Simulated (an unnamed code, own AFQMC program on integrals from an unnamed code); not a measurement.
# H2O2 (triplet): quantum Monte Carlo beside coupled cluster at scale of all distances = 1.312, cc-pVDZ

How near does AFQMC come to the top of the ladder for H2O2 (triplet)?

Method: cc-pVDZ, frozen cores; program: unnamed code, Gaussian basis, and an in-house AFQMC program on its integrals; all values are calculated.

The runs, in order: PBE (unrestricted); r2SCAN (unrestricted); PBE0 (unrestricted); B3LYP (unrestricted); wB97M-V (unrestricted); B2PLYP (unrestricted); CCSD(T) on UHF; CCSDT(Q) on UHF; Phaseless AFQMC, CISD trial on UHF; Phaseless AFQMC, single-determinant trial on UHF.

5 further runs of the same task are left out: 5 that didn't finish. Runs told in other sessions of the task aren't counted.

## (1) What is computed

The geometry derives from a PBE0/def2-TZVP stationary point (not a proven minimum). All distances are scaled together.

4 atoms, charge 0, spin multiplicity 3.

Atoms are counted from 1 here; the program's logs count them from 0.

No contacts short enough for the rule that draws bonds.

## (2) PBE (unrestricted)

in.yaml reads:

```yaml
crystal:
  periodic: [false, false, false]
  atoms:
    - {symbol: O, position_ang: [0.000000, -0.150661, 1.226357]}
    - {symbol: O, position_ang: [0.000000, 0.150661, -1.226357]}
    - {symbol: H, position_ang: [0.000000, 1.117423, 1.322789]}
    - {symbol: H, position_ang: [0.000000, -1.117423, -1.322789]}
basis:
  gaussian: {orbitals: cc-pVDZ}
magnetization: {spin_polarized: true, initial_magnetization: 2}
hamiltonian: {xc: {name: PBE}}
output: {orbitals: {seedname: orbitals}}
```

On the command line:

```
dft run in.yaml --threads 1 --pin off --events-out ev --progress --plain --max-ram 1382MiB
```

What it wrote:

```text
Functional definition: PBE
  name "PBE"
  cite "Perdew, Burke & Ernzerhof, Phys. Rev. Lett. 77, 3865 (1996) doi:10.1103/PhysRevLett.77.3865"
  parent pbe
  parameter kappa = 0.804
  parameter beta = 0.06672455060314922
  exchange = pbe_x(kappa = kappa, mu = beta*pi^2/3)
  correlation = pbe_c(beta = beta)
386 factors; their error is unknown
mean field evaluation 1: about -4113.0553 eV, gradient 2.5e1 eV
mean field evaluation 2: about -4105.1736 eV, gradient 4.8e1 eV
mean field evaluation 4: about -4115.5986 eV, gradient 5.9e-1 eV
mean field evaluation 8: about -4115.6028 eV, gradient 3.5e-2 eV
mean field evaluation 16: about -4115.5771 eV, gradient 8.1e-5 eV
mean field evaluation 32: about -4115.1721 eV, gradient 2.0e-5 eV
mean field evaluation 64: about -4115.4278 eV, gradient 3.9e0 eV
mean field -4115.57713734 eV, -151.2446701588 hartree, gradient 5.8e-7 eV, S^2 2.009840; 13 other end points of the search recorded, 0 dependent functions left out
reference -4115.57715984 eV, -151.2446709856 hartree; 10, 8 occupied and 28, 30 virtual orbitals, 386 factors
Total energy: -4115.57715984 eV, -151.2446709856 hartree
```

Wall time 5.5 s (1 thread of Intel Xeon Platinum 8375C at 2.90GHz (Ice Lake), shared host).

From the report: ⟨S²⟩ of the determinant 2.010 (pure triplet: 2.00).

## (3) r2SCAN (unrestricted)

Changes to in.yaml since step 2:

```diff
@@ -10,3 +10,2 @@
 magnetization: {spin_polarized: true, initial_magnetization: 2}
-hamiltonian: {xc: {name: PBE}}
-output: {orbitals: {seedname: orbitals}}
+hamiltonian: {xc: {name: r2SCAN}}
```

Same command.

What it wrote, cut to the lines that bear on the results:

```text
Functional definition: r2SCAN
  name "r2SCAN"
  cite "Furness, Kaplan, Ning, Perdew & Sun, J. Phys. Chem. Lett. 11, 8208 (2020) doi:10.1021/acs.jpclett.0c02405"
  cite "Furness, Kaplan, Ning, Perdew & Sun, J. Phys. Chem. Lett. 11, 9248 (2020) doi:10.1021/acs.jpclett.0c03077"
  parent r2scan
[...]
386 factors; their error is unknown
[...]
mean field -4117.68489993 eV, -151.3221290053 hartree, gradient 8.2e-6 eV, S^2 2.015203; 15 other end points of the search recorded, 0 dependent functions left out
reference -4117.68490671 eV, -151.3221292545 hartree; 10, 8 occupied and 28, 30 virtual orbitals, 386 factors
Total energy: -4117.68490671 eV, -151.3221292545 hartree
```

Run time: 16 s. Hardware: 1 thread of Intel Xeon Platinum 8375C at 2.90GHz (Ice Lake), shared host.

From the report: ⟨S²⟩ of the determinant 2.015 (pure triplet: 2.00).

## (4) PBE0 (unrestricted)

Changes to in.yaml since step 3:

```diff
@@ -10,2 +10,3 @@
 magnetization: {spin_polarized: true, initial_magnetization: 2}
-hamiltonian: {xc: {name: r2SCAN}}
+hamiltonian: {xc: {name: PBE0}}
+output: {orbitals: {seedname: orbitals}}
```

Launched as before.

What it wrote, cut to the lines that bear on the results:

```text
Functional definition: PBE0
  name "PBE0"
  cite "Adamo & Barone, J. Chem. Phys. 110, 6158 (1999) doi:10.1063/1.478522"
  cite "Perdew, Burke & Ernzerhof, Phys. Rev. Lett. 77, 3865 (1996) doi:10.1103/PhysRevLett.77.3865"
  parent pbe
[...]
359 factors; integrals over basis functions are off by at most 1.1e-3 eV
[...]
mean field -4115.15505249 eV, -151.2291588266 hartree, gradient 2.9e-6 eV, S^2 2.013941; 5 other end points of the search recorded, 0 dependent functions left out
reference -4115.15506947 eV, -151.2291594508 hartree; 10, 8 occupied and 28, 30 virtual orbitals, 359 factors
Total energy: -4115.15506947 eV, -151.2291594508 hartree
```

Run time: 4 s. Hardware: 1 thread of Intel Xeon Platinum 8375C at 2.90GHz (Ice Lake), shared host.

From the report: ⟨S²⟩ of the determinant 2.014 (pure triplet: 2.00).

## (5) B3LYP (unrestricted)

Changes to in.yaml since step 4:

```diff
@@ -10,3 +10,2 @@
 magnetization: {spin_polarized: true, initial_magnetization: 2}
-hamiltonian: {xc: {name: PBE0}}
-output: {orbitals: {seedname: orbitals}}
+hamiltonian: {xc: {name: B3LYP}}
```

Launched as before.

What it wrote, cut to the lines that bear on the results:

```text
Functional definition: B3LYP
  name "B3LYP"
  cite "Stephens, Devlin, Chabalowski & Frisch, J. Phys. Chem. 98, 11623 (1994) doi:10.1021/j100096a001"
  cite "Becke, Phys. Rev. A 38, 3098 (1988) doi:10.1103/PhysRevA.38.3098"
  cite "Lee, Yang & Parr, Phys. Rev. B 37, 785 (1988) doi:10.1103/PhysRevB.37.785"
  cite "Vosko, Wilk & Nusair, Can. J. Phys. 58, 1200 (1980) doi:10.1139/p80-159"
[...]
359 factors; integrals over basis functions are off by at most 1.1e-3 eV
[...]
mean field -4119.64623586 eV, -151.3942067712 hartree, gradient 3.9e-6 eV, S^2 2.013242; 5 other end points of the search recorded, 0 dependent functions left out
reference -4119.64639868 eV, -151.3942127548 hartree; 10, 8 occupied and 28, 30 virtual orbitals, 359 factors
Total energy: -4119.64639868 eV, -151.3942127548 hartree
```

It took 3.8 s on 1 thread of Intel Xeon Platinum 8375C at 2.90GHz (Ice Lake), shared host.

From the report: ⟨S²⟩ of the determinant 2.013 (pure triplet: 2.00).

## (6) wB97M-V (unrestricted)

Changes to in.yaml since step 5:

```diff
@@ -10,2 +10,3 @@
 magnetization: {spin_polarized: true, initial_magnetization: 2}
-hamiltonian: {xc: {name: B3LYP}}
+hamiltonian: {xc: {name: wB97M-V}}
+output: {orbitals: {seedname: orbitals}}
```

Same command.

What it wrote, cut to the lines that bear on the results:

```text
Functional definition: wB97M-V
  name "wB97M-V"
  cite "Mardirossian & Head-Gordon, J. Chem. Phys. 144, 214110 (2016) doi:10.1063/1.4952647"
  cite "Becke, J. Chem. Phys. 107, 8554 (1997) doi:10.1063/1.475007"
  cite "Vydrov & Van Voorhis, J. Chem. Phys. 133, 244103 (2010) doi:10.1063/1.3521275"
  # Of w^i u^j: cxij and so on, Table III.
[...]
  gx(w, u) = 1 - cx + cx01*u + cx10*w
  gss(w, u) = css00 + css04*u^4 + css10*w + css20*w^2 + css43*w^4*u^3
  gos(w, u) = cos00 + cos10*w + (cos20 + cos21*u)*w^2 + (cos60 + cos61*u)*w^6
[...]
      + integral(e_c_pw_mod_opposite_spin*gos(b97_w_opposite, b97_u_opposite)) + vv10(b, c)
359 factors; integrals over basis functions are off by at most 1.1e-3 eV
90 factors; integrals over basis functions are off by at most 3.6e-5 eV
[...]
mean field -4118.04204185 eV, -151.3352537289 hartree, gradient 1.7e-6 eV, S^2 2.014434; 4 other end points of the search recorded, 0 dependent functions left out
reference -4118.04206619 eV, -151.3352546234 hartree; 10, 8 occupied and 28, 30 virtual orbitals, 359 factors
Total energy: -4118.04206619 eV, -151.3352546234 hartree
```

It took 9 s on 1 thread of Intel Xeon Platinum 8375C at 2.90GHz (Ice Lake), shared host.

From the report: ⟨S²⟩ of the determinant 2.014 (pure triplet: 2.00).

## (7) B2PLYP (unrestricted)

Changes to in.yaml since step 6:

```diff
@@ -10,3 +10,3 @@
 magnetization: {spin_polarized: true, initial_magnetization: 2}
-hamiltonian: {xc: {name: wB97M-V}}
-output: {orbitals: {seedname: orbitals}}
+hamiltonian: {xc: {name: B2PLYP}}
+correlation: {electrons: outside_noble_gas}
```

Launched as before.

What it wrote, cut to the lines that bear on the results:

```text
Functional definition: B2PLYP
  name "B2PLYP"
  cite "Grimme, J. Chem. Phys. 124, 034108 (2006) doi:10.1063/1.2148954"
  cite "Becke, Phys. Rev. A 38, 3098 (1988) doi:10.1103/PhysRevA.38.3098"
  cite "Lee, Yang & Parr, Phys. Rev. B 37, 785 (1988) doi:10.1103/PhysRevB.37.785"
[...]
359 factors; integrals over basis functions are off by at most 1.1e-3 eV
[...]
mean field -4113.14906324 eV, -151.1554400815 hartree, gradient 3.8e-8 eV, S^2 2.028397; 6 other end points of the search recorded, 0 dependent functions left out
2 core orbitals not correlated: weight in the atoms' cores, before any rotation towards them, 1.000 or more for the frozen orbitals, at most 0.000 for the correlated occupied ones
reference -4113.14916723 eV, -151.1554439032 hartree; 8, 6 occupied and 28, 30 virtual orbitals, 359 factors
second order -10.64882458 eV of doubles, -0.00000000 eV of singles
Total energy: -4116.02434987 eV, -151.2611049162 hartree
```

Run time: 5.5 s. Hardware: 1 thread of Intel Xeon Platinum 8375C at 2.90GHz (Ice Lake), shared host.

From the report: ⟨S²⟩ of the determinant 2.028 (pure triplet: 2.00).

## (8) CCSD(T) on UHF

Changes to in.yaml since step 7:

```diff
@@ -10,3 +10,2 @@
 magnetization: {spin_polarized: true, initial_magnetization: 2}
-hamiltonian: {xc: {name: B2PLYP}}
-correlation: {electrons: outside_noble_gas}
+correlation: {method: ccsd_t, electrons: outside_noble_gas, hamiltonian_folder: ham}
```

The command is unchanged.

What it wrote, cut to the lines that bear on the results:

```text
Functional definition: HF
  name "HF"
  cite "Fock, Z. Phys. 61, 126 (1930) doi:10.1007/BF01340294"
  parent pbe
[...]
359 factors; integrals over basis functions are off by at most 1.1e-3 eV
[...]
mean field -4100.27249511 eV, -150.6822349308 hartree, gradient 5.2e-6 eV, S^2 2.135940; 21 other end points of the search recorded, 0 dependent functions left out
determinant -4100.27249511 eV, -150.6822349308 hartree, with singles and doubles -4109.87744789 eV, -151.0352104349 hartree
determinant -4100.20129217 eV, -150.6796182710 hartree, with singles and doubles -4109.75756895 eV, -151.0308049651 hartree
determinant -4099.98845614 eV, -150.6717966910 hartree, with singles and doubles -4109.55189741 eV, -151.0232466754 hartree
determinant -4097.03614259 eV, -150.5633011694 hartree, with singles and doubles -4105.39219105 eV, -150.8703802863 hartree
[...]
determinant -4095.48504519 eV, -150.5062993914 hartree, with singles and doubles -4108.42558732 eV, -150.9818555431 hartree
determinant -4100.27249511 eV, -150.6822349308 hartree, with singles and doubles -4109.88439183 eV, -151.0354656201 hartree
determinant -4100.20129217 eV, -150.6796182710 hartree, with singles and doubles -4109.76242213 eV, -151.0309833164 hartree
determinant -4099.98845614 eV, -150.6717966910 hartree, with singles and doubles -4109.55699633 eV, -151.0234340573 hartree
2 core orbitals not correlated: weight in the atoms' cores, before any rotation towards them, 1.000 or more for the frozen orbitals, at most 0.000 for the correlated occupied ones
reference -4100.27249511 eV, -150.6822349308 hartree; 8, 6 occupied and 28, 30 virtual orbitals, 359 factors
second order -8.48067550 eV of doubles, -0.00000000 eV of singles
cycle   1  -9.61188951 eV  change    7.2e-6 eV  update   2.6e-6
perturbative correction -0.15944735 eV, -0.0058595821 hartree
Total energy: -4110.04383197 eV, -151.0413249372 hartree
```

Run time: 11 s. Hardware: 1 thread of Intel Xeon Platinum 8375C at 2.90GHz (Ice Lake), shared host.

From the report: ⟨S²⟩ of the determinant 2.136 (pure triplet: 2.00); correlation -9.7713 eV; T1 0.031; largest double amplitude 0.06.

This run also writes the integrals to the folder ham.

## (9) CCSDT(Q) on UHF

Changes to in.yaml since step 8:

```diff
@@ -10,2 +10,2 @@
 magnetization: {spin_polarized: true, initial_magnetization: 2}
-correlation: {method: ccsd_t, electrons: outside_noble_gas, hamiltonian_folder: ham}
+correlation: {method: ccsdt_q, electrons: outside_noble_gas}
```

Same command.

What it wrote, cut to the lines that bear on the results:

```text
Functional definition: HF
  name "HF"
  cite "Fock, Z. Phys. 61, 126 (1930) doi:10.1007/BF01340294"
  parent pbe
[...]
617 factors; integrals over basis functions are off by at most 1.5e-7 eV
[...]
mean field -4100.27251789 eV, -150.6822357678 hartree, gradient 5.3e-6 eV, S^2 2.135943; 22 other end points of the search recorded, 0 dependent functions left out
determinant -4100.27251789 eV, -150.6822357678 hartree, with singles and doubles -4109.87747749 eV, -151.0352115227 hartree
determinant -4100.25409824 eV, -150.6815588584 hartree, with singles and doubles -4109.84403106 eV, -151.0339823892 hartree
determinant -4100.20131170 eV, -150.6796189886 hartree, with singles and doubles -4109.75759531 eV, -151.0308059339 hartree
determinant -4099.98848117 eV, -150.6717976110 hartree, with singles and doubles -4109.55192880 eV, -151.0232478291 hartree
[...]
determinant -4100.25409824 eV, -150.6815588584 hartree, with singles and doubles -4109.85409980 eV, -151.0343524085 hartree
determinant -4100.20131170 eV, -150.6796189886 hartree, with singles and doubles -4109.76244867 eV, -151.0309842917 hartree
determinant -4099.98848117 eV, -150.6717976110 hartree, with singles and doubles -4109.55702810 eV, -151.0234352250 hartree
2 core orbitals not correlated: weight in the atoms' cores, before any rotation towards them, 1.000 or more for the frozen orbitals, at most 0.000 for the correlated occupied ones
reference -4100.27251789 eV, -150.6822357678 hartree; 8, 6 occupied and 28, 30 virtual orbitals, 617 factors
second order -8.48069967 eV of doubles, -0.00000000 eV of singles
cycle   1  -9.08472521 eV  change   -6.0e-1 eV  update   7.9e-2
[...]
cycle  40  -9.83663392 eV  change   -1.6e-7 eV  update   4.7e-7
perturbative correction -0.05256912 eV, -0.0019318795 hartree
Total energy: -4110.16172092 eV, -151.0456572762 hartree
```

It took 59 s on 1 thread of Intel Xeon Platinum 8375C at 2.90GHz (Ice Lake), shared host; peak memory 0.48 GiB.

From the report: ⟨S²⟩ of the determinant 2.136 (pure triplet: 2.00); correlation -9.8892 eV; T1 0.042; largest double amplitude 0.31.

## (10) Phaseless AFQMC, CISD trial on UHF

It reads the integrals that the CCSD(T) run on this determinant wrote.

On the command line:

```
afqmc ham --method phaseless --trial cisd --walkers 60 --populations 1 --least-time 40 --time-step 0.005 --steps-per-block 50 --equilibration-blocks 40 --max-blocks 300 --target-error 0.0009 --factor-cut 1e-05 --start spin_pure --seed 5639 --release-times 0.24,0.51,0.99,1.62,2.4 --release-step 0.03 --release-every 4 --taylor-order 6
```

What it wrote:

```text
orbitals 36  electrons 8 6  factors 247 of 359
reference energy -150.68223493 Eh
CCSD correlation -0.35323024 Eh in 19 cycles, weight of the determinant in the CISD state 0.8604
energy of the start -151.023890 Eh
 block  time / (1/Eh)  mean weight  energy / Eh
     1     0.250  1.0001  -151.026558
     2     0.500  0.9956  -151.035044
     3     0.750  1.0025  -151.038606
     4     1.000  1.0015  -151.052412
     5     1.250  1.0037  -151.042457
     6     1.500  0.9984  -151.041472
     7     1.750  1.0036  -151.037113
     8     2.000  1.0000  -151.052570
     9     2.250  1.0029  -151.047943
    10     2.500  0.9982  -151.062830
    11     2.750  0.9967  -151.038825
    16     4.000  1.0008  -151.045218
    21     5.250  0.9963  -151.040603
    26     6.500  1.0017  -151.044898
    31     7.750  1.0039  -151.041496
    36     9.000  1.0002  -151.042908
    41    10.250  1.0007  -151.059660
    46    11.500  1.0017  -151.035514
    51    12.750  0.9962  -151.033132
    56    14.000  1.0002  -151.037918
    61    15.250  1.0000  -151.045196
    66    16.500  1.0045  -151.035203
    71    17.750  0.9971  -151.036979
    76    19.000  1.0007  -151.034798
    81    20.250  1.0019  -151.037235
    86    21.500  1.0059  -151.037011
    91    22.750  1.0025  -151.042882
    96    24.000  1.0008  -151.040046
   101    25.250  1.0003  -151.035907
   106    26.500  1.0012  -151.044233
   111    27.750  0.9979  -151.033336
   116    29.000  1.0002  -151.037233
   121    30.250  0.9996  -151.031862
   126    31.500  0.9951  -151.039495
   131    32.750  0.9987  -151.046845
   136    34.000  1.0005  -151.036385
   141    35.250  1.0011  -151.041019
   146    36.500  1.0019  -151.040268
   151    37.750  1.0000  -151.041293
   156    39.000  1.0018  -151.055155
   161    40.250  1.0005  -151.046192
   166    41.500  1.0029  -151.040619
   171    42.750  1.0072  -151.046880
   176    44.000  0.9979  -151.036467
   181    45.250  0.9992  -151.043842
   186    46.500  1.0001  -151.043304
   191    47.750  0.9970  -151.037248
   196    49.000  1.0032  -151.041238
blocks merged  error / Eh  count
     1  0.000634  160
     2  0.000699  80
     4  0.000708  40
     8  0.000807  20
    16  0.000798  10
released: time / (1/Eh)  energy / Eh  error  mean overlap
  0.24  -151.042144  0.001016  0.9988
  0.51  -151.042226  0.000839  1.0025
  0.99  -151.044722  0.000965  0.9797
  1.62  -151.043732  0.001360  0.9628
  2.40  -151.043658  0.001997  0.9918
energy -151.041829 +/- 0.000807 Eh
```

Energy -4110.0576 ± 0.0219 eV. Caveats: constraint bias not in the error.

## (11) Phaseless AFQMC, single-determinant trial on UHF

It reads the integrals that the CCSD(T) run on this determinant wrote.

On the command line:

```
afqmc ham --method phaseless --trial hf --walkers 120 --populations 1 --least-time 40 --time-step 0.005 --steps-per-block 20 --equilibration-blocks 160 --max-blocks 600 --target-error 0.0027 --factor-cut 1e-05 --start spin_pure --seed 5544 --taylor-order 6
```

What it wrote:

```text
orbitals 36  electrons 8 6  factors 247 of 359
reference energy -150.68223493 Eh
CCSD correlation -0.35323024 Eh in 19 cycles, weight of the determinant in the CISD state 0.8604
energy of the start -150.688139 Eh
 block  time / (1/Eh)  mean weight  energy / Eh
     1     0.100  1.0043  -150.800270
     2     0.200  1.0034  -150.878277
     3     0.300  1.0030  -150.926969
     4     0.400  1.0050  -150.935473
     5     0.500  1.0012  -150.959925
     6     0.600  1.0041  -150.991291
     7     0.700  1.0036  -151.004194
     8     0.800  1.0026  -151.010376
     9     0.900  0.9999  -151.001752
    10     1.000  0.9998  -151.002399
    20     2.000  1.0018  -151.058345
    39     3.900  1.0001  -151.022616
    58     5.800  0.9979  -151.039960
    77     7.700  0.9996  -151.036278
    96     9.600  0.9997  -151.041568
   115    11.500  1.0018  -151.087391
   134    13.400  1.0020  -151.007714
   153    15.300  1.0017  -151.045463
   172    17.200  1.0004  -151.021078
   191    19.100  1.0005  -151.126310
   210    21.000  1.0007  -151.014144
   229    22.900  1.0026  -150.998504
   248    24.800  1.0010  -151.033959
   267    26.700  0.9979  -151.001971
   286    28.600  0.9974  -151.025753
   305    30.500  0.9980  -151.056037
   324    32.400  1.0023  -151.117475
   343    34.300  1.0035  -151.033437
   362    36.200  1.0018  -151.064028
   381    38.100  1.0007  -151.008220
   400    40.000  0.9989  -151.068497
   419    41.900  1.0004  -151.030937
   438    43.800  1.0001  -151.025591
   457    45.700  0.9968  -151.010131
   476    47.600  0.9980  -150.996469
   495    49.500  1.0011  -151.048900
   514    51.400  0.9996  -151.040976
   533    53.300  1.0003  -151.095594
   552    55.200  1.0006  -151.062740
   571    57.100  0.9973  -151.109976
   590    59.000  1.0001  -151.012724
   609    60.900  0.9980  -150.989587
   628    62.800  0.9997  -151.000928
   647    64.700  1.0001  -151.008114
   666    66.600  1.0011  -151.038288
   685    68.500  0.9992  -151.032558
   704    70.400  0.9975  -151.029212
   723    72.300  1.0005  -151.012344
   742    74.200  0.9997  -151.006052
blocks merged  error / Eh  count
     1  0.001267  600
     2  0.001663  300
     4  0.002166  150
     8  0.002580  75
    16  0.003173  37
    32  0.003885  18
    64  0.004041  9
energy -151.036627 +/- 0.003885 Eh
```

Energy -4109.9160 ± 0.1057 eV. Caveats: constraint bias not in the error.

## (12) AFQMC on the ladder

On the UHF determinant, counted from CCSDT(Q) (a yardstick, not exact):

| level | energy (eV) | from CCSDT(Q) (kcal/mol) | statistical error (kcal/mol) |
| --- | --- | --- | --- |
| HF | -4100.2725 | +228.05 |  |
| MP2 | -4108.7532 | +32.48 |  |
| CCSD | -4109.8844 | +6.40 |  |
| CCSD(T) | -4110.0438 | +2.72 |  |
| CCSDT(Q) | -4110.1617 | 0.00 |  |
| Phaseless AFQMC, CISD trial, step 0.005, 60 walkers | -4110.0576 | +2.40 | 0.51 |
| Phaseless AFQMC, single-determinant trial, step 0.005, 120 walkers | -4109.9160 | +5.67 | 2.44 |

The functionals' totals stand on their own zeros and serve differences with other points: PBE -4115.577 eV; r2SCAN -4117.685 eV; PBE0 -4115.155 eV; B3LYP -4119.646 eV; wB97M-V -4118.042 eV; B2PLYP -4116.024 eV.

## (13) What came out

| quantity | value |
| --- | --- |
| CCSD(T) on UHF from CCSDT(Q) | +2.72 kcal/mol |
| Phaseless AFQMC, CISD trial on UHF from CCSDT(Q) | +2.40 ± 0.51 kcal/mol |
| Phaseless AFQMC, single-determinant trial on UHF from CCSDT(Q) | +5.67 ± 2.44 kcal/mol |

What this shows: On UHF the phaseless walk with the CISD trial lies +2.40 kcal/mol from CCSDT(Q), 5 times its error bar. Error bars are statistical and leave out the constraint, the time step and what remains of the start.
